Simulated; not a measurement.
TiN (rock salt, Fm-3m), PBE (plane waves, PAW), all energies at zero smearing, with the estimated change up to a 700 eV cutoff added, with one set of potentials and settings (totals compare only within such a set). Cell of 2 atoms (1 Ti, 1 N): -2887.115 eV.

```tsv
element	reference phase	E (eV/atom)
Ti	P6/mmm, 3 atoms in the cell	-2499.6763
N	Pa-3, 8 atoms in the cell	-384.0342
```

Formation energy per atom, worked out: (-2887.115 − 1×(-2499.6763) − 1×(-384.0342))/2 = -1.702 eV/atom (-164 kJ per mol of atoms), at 0 K, without zero-point energy or fitted corrections.

Measured, for comparison: ΔH_f (eV/atom) -1.75 [room temperature; 298 K; sources disagree; as given in Rico Friedrich, Stefano Curtarolo, The Journal of Chemical Physics (2024), arXiv:2310.18187] against -1.70. The calculation is for a static lattice.

The PBE relaxation kept the symmetry of its start. No spin polarisation was allowed. The references are the lowest solids computed at this level, not always the standard phases (solids in place of the gases).

Potentials: the earlier of the program's two PAW sets.
